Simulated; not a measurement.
# CH₃Cl: a ladder of functionals and wavefunction methods

Aim: compute CH₃Cl with functionals from several rungs and with coupled cluster. The yardstick is the atomisation energy at the CCSD(T) limit.

Program: an electronic-structure code, Gaussian basis. Level of theory: functionals in def2-TZVPP, the program's frozen cores in correlated methods. These are calculated values, not measurements.

The runs, in order: LDA (SPW92), PBE-D4, revPBE-D4, BLYP-D4, r2SCAN-D4, B97M-V, PBE0-D4, B3LYP-D4, r2SCANh-D4, r2SCAN0-D4, HSE06-D4, BHLYP-D4, CAM-B3LYP-D4, LC-ωPBE, ωB97X-V, ωB97M-V, B2PLYP, PBE-QIDH; CCSD(T)/def2-SVP; CCSD(T)/def2-TZVPP; CCSD(T)/def2-QZVPP; extrapolation to the limit; RPA on PBE.

## Step 1: The relaxed structure

The geometry comes from an earlier relaxation with PBE0-D4 in a triple-zeta def2 set; it is a stationary point.

SMILES `CCl`, 5 atoms, charge 0, spin multiplicity 1.

Atoms are counted from 1 here; the program's logs count them from 0.

Bond lengths: C1–Cl2 1.773 Å, C1–H3 1.087 Å, C1–H4 1.087 Å, C1–H5 1.087 Å. Angles: Cl2–C1–H3 108.6°, Cl2–C1–H4 108.6°, Cl2–C1–H5 108.6°, H3–C1–H4 110.3°, H3–C1–H5 110.3°, H4–C1–H5 110.3°.

Coordinates:

```
C    -0.1209    0.0100    0.0513
Cl    1.4694   -0.2908   -0.6725
H    -0.2848   -0.7154    0.8447
H    -0.8800   -0.0971   -0.7201
H    -0.1338    1.0197    0.4551
```

## Step 2: LDA

This LDA is Slater exchange with PW92 correlation.

Input file in.yaml:

```yaml
crystal:
  periodic: [false, false, false]
  atoms:
    - {symbol: C, position_ang: [-0.120937, 0.010045, 0.051280]}
    - {symbol: Cl, position_ang: [1.469397, -0.290787, -0.672482]}
    - {symbol: H, position_ang: [-0.284765, -0.715423, 0.844691]}
    - {symbol: H, position_ang: [-0.879955, -0.097127, -0.720116]}
    - {symbol: H, position_ang: [-0.133840, 1.019691, 0.455127]}
basis:
  gaussian: {orbitals: def2-TZVPP}
hamiltonian: {xc: lda}
output: {orbitals: {seedname: orbitals}}
```

The runs that follow: PBE-D4 (GGA); revPBE-D4 (GGA); BLYP-D4 (GGA); r2SCAN-D4 (meta-GGA); B97M-V (meta-GGA); PBE0-D4 (hybrid); B3LYP-D4 (hybrid); r2SCANh-D4 (hybrid); r2SCAN0-D4 (hybrid); HSE06-D4 (hybrid); BHLYP-D4 (hybrid); CAM-B3LYP-D4 (range-separated); LC-ωPBE-D4 (range-separated); ωB97X-V (range-separated); ωB97M-V (range-separated); B2PLYP (double hybrid); PBE-QIDH (double hybrid); CCSD(T) in def2-SVP; CCSD(T) in def2-TZVPP; CCSD(T) in def2-QZVPP; RPA on PBE orbitals.

**Question.** What will the summary of the whole plan be? Wanted: atomisation energy, CCSD(T)/CBS; farthest beyond LDA; mean size of error, GGA; mean size of error, meta-GGA; mean size of error, hybrid; mean size of error, range-separated; mean size of error, double hybrid; gap, smallest and largest; T1 diagnostic.

**Answer**, as computed:

| quantity | value |
| --- | --- |
| atomisation energy, CCSD(T)/CBS | 17.141 eV |
| functionals within 0.086 eV (0.5 %) | r2SCAN-D4, B97M-V, PBE0-D4, B3LYP-D4, r2SCANh-D4, HSE06-D4, CAM-B3LYP-D4, ωB97X-V, ωB97M-V, PBE-QIDH |
| farthest beyond LDA | BHLYP-D4 (-0.435 eV) |
| mean size of error, GGA | 0.160 eV |
| mean size of error, meta-GGA | 0.036 eV |
| mean size of error, hybrid | 0.131 eV |
| mean size of error, range-separated | 0.050 eV |
| mean size of error, double hybrid | 0.126 eV |
| gap, smallest and largest | 6.66 eV (BLYP-D4), 14.50 eV (LC-ωPBE) |
| T1 diagnostic | 0.0077 |
| triples share of the correlation energy | 3.7 % |

In words: The LDA atomisation energy is off by 2.244 eV (13 %): it overbinds. PBE-D4 is off by +0.259 eV. Double hybrids carry the basis error of their MP2 part in triple zeta, and no dispersion term here, so their miss is partly the set-up's. The rungs meta-GGA, range-separated miss on average by less than the doubt on the reference (0.086 eV), so they tie. Misses under about 0.086 eV are within the doubt on the reference itself, which lacks core-valence correlation, relativity and higher excitations. Hartree-Fock recovers 75 % of the binding; the rest is correlation. CCSD(T) in def2-SVP is off by -0.933 eV, more than most functionals: a good method in a small basis is no reference. The gap grows from 6.7 to 14.5 eV across the functionals, mostly with the share of exact exchange. Against the measured enthalpy of formation, CCSD(T)/CBS is off by -0.004 eV and PBE-D4 by -0.263 eV. Left out at every level are anharmonicity, which would lower the calculated values a little, and the spin-orbit lowering of the C, Cl atoms, which would raise them by several kJ/mol an atom or more for Cl, Br and I; core-valence correlation, missing in the reference, would lower it.

**Sources of the measured values.**

From Active Thermochemical Tables 1.112, for the gas of CH3Cl at 298.15 K: enthalpy of formation -82.62 ± 0.21 kJ/mol.

Time and hardware: 23 of the runs behind this (inputs of 5 atoms) took 0.45 to 28 s of wall time each (median 1.9 s), on 2 threads (processor not recorded). Of these: CCSD(T)/def2-SVP single point, 0.45 s; LC-wPBE-D4/def2-TZVPP single point, 1.3 s; CAM-B3LYP-D4/def2-TZVPP single point, 1.4 s; r2SCANh-D4/def2-TZVPP single point, 2.8 s; wB97X-V/def2-TZVPP single point, 3.8 s; CCSD(T)/def2-QZVPP single point, 28 s. Each time covers all that its run computed. The program was a development build.
